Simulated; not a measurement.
# MgSiH₂ (triplet): wave-function methods side by side at scale of all distances = 1.127, 6-31G

Aim: climb from Hartree-Fock through coupled cluster and multireference methods for MgSiH₂ (triplet) at one geometry and basis, and see what each rung misses.

Program: an electronic-structure code, Gaussian basis. Level of theory: 6-31G, core rule «outside noble gas», up to 10 orbitals frozen. These are calculated values, not measurements.

To be run: UHF; CCSD(T) on ROHF; CCSD(T) on UHF; BCCD(T) on ROHF; CISD as a restricted active space (open shells left free, so some higher excitations enter); CCSDT(Q) on ROHF; CCSDT(Q) on UHF; CASSCF and MRCISD+Q, 4 electrons in 4 orbitals; CASSCF and NEVPT2, 4 electrons in 4 orbitals; Full CI.

23 further runs of the same task are left out: 4 for a known fault of the program, 13 that didn't finish, 6 set aside as unsound or not needed. Runs told in other sessions of the task aren't counted.

**1. The system**

The geometry derives from a PBE0/def2-TZVP stationary point (not a proven minimum). All distances are scaled together.

4 atoms, charge 0, spin multiplicity 3.

Atoms are counted from 1 here; the program's logs count them from 0.

Bond lengths: Si1–Mg2 2.821 Å, Si1–H3 1.690 Å, Mg2–H4 1.914 Å. Angles: Mg2–Si1–H3 130.3°, Si1–Mg2–H4 174.9°.

In the tables R marks a restricted open-shell determinant and U an unrestricted one; 'pair' is the active space of 4 electrons in 4 orbitals; energies count from the table's Hartree-Fock row.

**2. UHF**

The input, in.yaml:

```yaml
crystal:
  periodic: [false, false, false]
  atoms:
    - {symbol: Si, position_ang: [0.000000, -0.093791, 1.324402]}
    - {symbol: Mg, position_ang: [0.000000, 0.061565, -1.492290]}
    - {symbol: H, position_ang: [0.000000, 1.133779, 2.486526]}
    - {symbol: H, position_ang: [0.000000, -0.004903, -3.405605]}
basis:
  gaussian: {orbitals: 6-31G}
magnetization: {spin_polarized: true, initial_magnetization: 2}
hamiltonian: {xc: hf}
output: {orbitals: {seedname: orbitals}}
```

On the command line:

```bash
$ dft run in.yaml --threads 1 --pin off --events-out ev --progress --plain --max-ram 2393MiB
```

Log:

```text
Functional definition: HF
  name "HF"
  cite "Fock, Z. Phys. 61, 126 (1930) doi:10.1007/BF01340294"
  parent pbe
  exchange = exact_x
  correlation = 0
336 factors; integrals over basis functions are off by at most 2.2e-4 eV
mean field evaluation 1: about -13320.7076 eV, gradient 5.9e0 eV
mean field evaluation 2: about -13320.7281 eV, gradient 5.9e0 eV
mean field evaluation 4: about -13321.6475 eV, gradient 9.1e-1 eV
mean field evaluation 8: about -13321.7016 eV, gradient 2.5e-2 eV
mean field evaluation 16: about -13317.4272 eV, gradient 4.1e0 eV
mean field evaluation 32: about -13307.1823 eV, gradient 8.9e0 eV
mean field -13321.70163350 eV, -489.5635052574 hartree, gradient 2.1e-5 eV, S^2 2.018152; 2 other end points of the search recorded, 0 dependent functions left out
reference -13321.70163350 eV, -489.5635052574 hartree; 15, 13 occupied and 15, 17 virtual orbitals, 336 factors
Total energy: -13321.70163350 eV, -489.5635052574 hartree
```

Run time: 0.3 s. Hardware: 1 thread of Arm Neoverse V2, shared host.

From the report: ⟨S²⟩ of the determinant 2.018 (pure triplet: 2.00).

**3. CCSD(T) on ROHF**

Changes to in.yaml since step 2:

```diff
@@ -9,4 +9,4 @@
   gaussian: {orbitals: 6-31G}
-magnetization: {spin_polarized: true, initial_magnetization: 2}
-hamiltonian: {xc: hf}
-output: {orbitals: {seedname: orbitals}}
+magnetization: {spin_polarized: false, initial_magnetization: 2}
+correlation: {method: ccsd_t, electrons: outside_noble_gas}
+output: {forces: true}
```

Launched as before.

Log (excerpt; [...] marks lines left out):

```text
Functional definition: HF
  name "HF"
  cite "Fock, Z. Phys. 61, 126 (1930) doi:10.1007/BF01340294"
  parent pbe
[...]
336 factors; integrals over basis functions are off by at most 2.2e-4 eV
[...]
mean field -13321.63177721 eV, -489.5609380861 hartree, gradient 9.8e-6 eV, S^2 2.000000; 1 other end points of the search recorded, 0 dependent functions left out
determinant -13321.63177721 eV, -489.5609380861 hartree, with singles and doubles -13323.78883142 eV, -489.6402083661 hartree
determinant -13318.98190699 eV, -489.4635571517 hartree, with singles and doubles -13321.30972987 eV, -489.5491030648 hartree
10 core orbitals not correlated: weight in the atoms' cores, before any rotation towards them, 1.000 or more for the frozen orbitals, at most 0.000 for the correlated occupied ones
reference -13321.63177721 eV, -489.5609380861 hartree; 5, 3 occupied and 15, 17 virtual orbitals, 336 factors
second order -1.44019030 eV of doubles, -0.03480896 eV of singles
cycle   1  -2.15700095 eV  change    5.3e-5 eV  update   8.1e-4
[...]
cycle   9  -2.15713847 eV  change    4.0e-6 eV  update   1.4e-6
perturbative correction -0.03916619 eV, -0.0014393310 hartree
[...]
Total energy: -13323.82808187 eV, -489.6416507937 hartree
Atom 0 at     0.000000    -0.093791     1.324402 Å, force    -0.000000     1.015578     0.091052 eV/Å
Atom 1 at     0.000000     0.061565    -1.492290 Å, force     0.000000    -0.027042    -0.029539 eV/Å
Atom 2 at     0.000000     1.133779     2.486526 Å, force    -0.000000    -1.019384    -1.092791 eV/Å
Atom 3 at     0.000000    -0.004903    -3.405605 Å, force    -0.000000     0.030849     1.031277 eV/Å
Dipole moment:     0.000000     0.008499    -0.197301 e Å
```

Run time: 0.81 s. Hardware: 1 thread of Arm Neoverse V2, shared host.

From the report: correlation -2.1963 eV; T1 0.027; largest double amplitude 0.04.

**4. CCSD(T) on UHF**

Changes to in.yaml since step 3:

```diff
@@ -9,3 +9,3 @@
   gaussian: {orbitals: 6-31G}
-magnetization: {spin_polarized: false, initial_magnetization: 2}
+magnetization: {spin_polarized: true, initial_magnetization: 2}
 correlation: {method: ccsd_t, electrons: outside_noble_gas}
```

Same command.

Log (excerpt; [...] marks lines left out):

```text
Functional definition: HF
  name "HF"
  cite "Fock, Z. Phys. 61, 126 (1930) doi:10.1007/BF01340294"
  parent pbe
[...]
336 factors; integrals over basis functions are off by at most 2.2e-4 eV
[...]
mean field -13321.70163350 eV, -489.5635052574 hartree, gradient 1.1e-6 eV, S^2 2.018151; 1 other end points of the search recorded, 0 dependent functions left out
determinant -13321.70163350 eV, -489.5635052574 hartree, with singles and doubles -13323.78905942 eV, -489.6402167452 hartree
determinant -13319.08352337 eV, -489.4672914847 hartree, with singles and doubles -13321.31970989 eV, -489.5494698236 hartree
10 core orbitals not correlated: weight in the atoms' cores, before any rotation towards them, 1.000 or more for the frozen orbitals, at most 0.000 for the correlated occupied ones
reference -13321.70163350 eV, -489.5635052574 hartree; 5, 3 occupied and 15, 17 virtual orbitals, 336 factors
second order -1.41656097 eV of doubles, -0.00000000 eV of singles
cycle   1  -2.08737525 eV  change    5.1e-5 eV  update   6.4e-4
[...]
cycle  10  -2.08752050 eV  change   -4.0e-7 eV  update   5.7e-7
perturbative correction -0.03884478 eV, -0.0014275192 hartree
[...]
Total energy: -13323.82799878 eV, -489.6416477402 hartree
Atom 0 at     0.000000    -0.093791     1.324402 Å, force    -0.000000     1.015948     0.091295 eV/Å
Atom 1 at     0.000000     0.061565    -1.492290 Å, force     0.000000    -0.027054    -0.029409 eV/Å
Atom 2 at     0.000000     1.133779     2.486526 Å, force     0.000000    -1.019770    -1.093259 eV/Å
Atom 3 at     0.000000    -0.004903    -3.405605 Å, force     0.000000     0.030877     1.031373 eV/Å
Dipole moment:     0.000000     0.008428    -0.197428 e Å
```

Run time: 0.84 s. Hardware: 1 thread of Arm Neoverse V2, shared host.

From the report: ⟨S²⟩ of the determinant 2.018 (pure triplet: 2.00); correlation -2.1264 eV; T1 0.021; largest double amplitude 0.04.

**5. BCCD(T) on ROHF**

Changes to in.yaml since step 4:

```diff
@@ -9,4 +9,3 @@
   gaussian: {orbitals: 6-31G}
-magnetization: {spin_polarized: true, initial_magnetization: 2}
-correlation: {method: ccsd_t, electrons: outside_noble_gas}
-output: {forces: true}
+magnetization: {spin_polarized: false, initial_magnetization: 2}
+correlation: {method: bccd_t, electrons: outside_noble_gas}
```

The command is unchanged.

Log (excerpt; [...] marks lines left out):

```text
Functional definition: HF
  name "HF"
  cite "Fock, Z. Phys. 61, 126 (1930) doi:10.1007/BF01340294"
  parent pbe
[...]
336 factors; integrals over basis functions are off by at most 2.2e-4 eV
[...]
mean field -13321.63177721 eV, -489.5609380861 hartree, gradient 9.8e-6 eV, S^2 2.000000; 1 other end points of the search recorded, 0 dependent functions left out
determinant -13321.63177721 eV, -489.5609380861 hartree, with singles and doubles -13323.78883142 eV, -489.6402083661 hartree
determinant -13318.98190699 eV, -489.4635571517 hartree, with singles and doubles -13321.30972987 eV, -489.5491030648 hartree
10 core orbitals not correlated: weight in the atoms' cores, before any rotation towards them, 1.000 or more for the frozen orbitals, at most 0.000 for the correlated occupied ones
reference -13321.63177721 eV, -489.5609380861 hartree; 5, 3 occupied and 15, 17 virtual orbitals, 336 factors
second order -1.44019030 eV of doubles, -0.03480896 eV of singles
cycle   1  -2.15745513 eV  change   -4.0e-4 eV  update   6.9e-3
[...]
cycle  10  -2.15408163 eV  change    1.4e-6 eV  update   4.7e-6
perturbative correction -0.04182194 eV, -0.0015369281 hartree
Total energy: -13323.82768078 eV, -489.6416360540 hartree
```

Wall time 0.6 s (1 thread of Arm Neoverse V2, shared host).

From the report: correlation -2.1959 eV; largest double amplitude 0.04.

**6. CISD as a restricted active space (open shells left free, so some higher excitations enter)**

Changes to in.yaml since step 5:

```diff
@@ -10,2 +10,2 @@
 magnetization: {spin_polarized: false, initial_magnetization: 2}
-correlation: {method: bccd_t, electrons: outside_noble_gas}
+correlation: {active_space: {ras: {orbitals: [3, 2, 15], electrons: 8, max_holes: 2, max_particles: 2}, fixed_orbitals: true}}
```

The command is unchanged.

Log:

```text
Functional definition: HF
  name "HF"
  cite "Fock, Z. Phys. 61, 126 (1930) doi:10.1007/BF01340294"
  parent pbe
  exchange = exact_x
  correlation = 0
336 factors; integrals over basis functions are off by at most 2.2e-4 eV
mean field evaluation 1: about -13320.6865 eV, gradient 6.9e0 eV
mean field evaluation 2: about -13320.7066 eV, gradient 6.9e0 eV
mean field evaluation 4: about -13321.6061 eV, gradient 8.7e-1 eV
mean field evaluation 8: about -13321.6318 eV, gradient 3.2e-3 eV
mean field -13321.63177721 eV, -489.5609380861 hartree, gradient 9.8e-6 eV, S^2 2.000000; 0 other end points of the search recorded, 0 dependent functions left out
reference -13321.63177721 eV, -489.5609380861 hartree; 15, 13 occupied and 15, 17 virtual orbitals, 336 factors
state -13323.68727766 eV, -489.6364763345 hartree
Total energy: -13323.68727766 eV, -489.6364763345 hartree
```

It took 0.45 s on 1 thread of Arm Neoverse V2, shared host.

From the report: 10,172 determinants.

**7. CCSDT(Q) on ROHF**

Changes to in.yaml since step 6:

```diff
@@ -10,2 +10,2 @@
 magnetization: {spin_polarized: false, initial_magnetization: 2}
-correlation: {active_space: {ras: {orbitals: [3, 2, 15], electrons: 8, max_holes: 2, max_particles: 2}, fixed_orbitals: true}}
+correlation: {method: ccsdt_q, electrons: outside_noble_gas}
```

Same command.

Log (excerpt; [...] marks lines left out):

```text
Functional definition: HF
  name "HF"
  cite "Fock, Z. Phys. 61, 126 (1930) doi:10.1007/BF01340294"
  parent pbe
[...]
604 factors; integrals over basis functions are off by at most 2.0e-7 eV
[...]
mean field -13321.63186168 eV, -489.5609411903 hartree, gradient 8.4e-7 eV, S^2 2.000000; 1 other end points of the search recorded, 0 dependent functions left out
determinant -13321.63186168 eV, -489.5609411903 hartree, with singles and doubles -13323.78890606 eV, -489.6402111092 hartree
determinant -13318.98199169 eV, -489.4635602645 hartree, with singles and doubles -13321.30974395 eV, -489.5491035822 hartree
10 core orbitals not correlated: weight in the atoms' cores, before any rotation towards them, 1.000 or more for the frozen orbitals, at most 0.000 for the correlated occupied ones
reference -13321.63186168 eV, -489.5609411903 hartree; 5, 3 occupied and 15, 17 virtual orbitals, 604 factors
second order -1.44020816 eV of doubles, -0.03480823 eV of singles
cycle   1  -1.88279556 eV  change   -4.1e-1 eV  update   7.5e-2
[...]
cycle  19  -2.21632627 eV  change   -4.9e-7 eV  update   3.3e-7
perturbative correction -0.00236965 eV, -0.0000870829 hartree
Total energy: -13323.85055760 eV, -489.6424767614 hartree
```

It took 2.3 s on 1 thread of Arm Neoverse V2, shared host.

From the report: correlation -2.2187 eV; T1 0.028; largest double amplitude 0.05.

(Continued in part 2 of 2.)
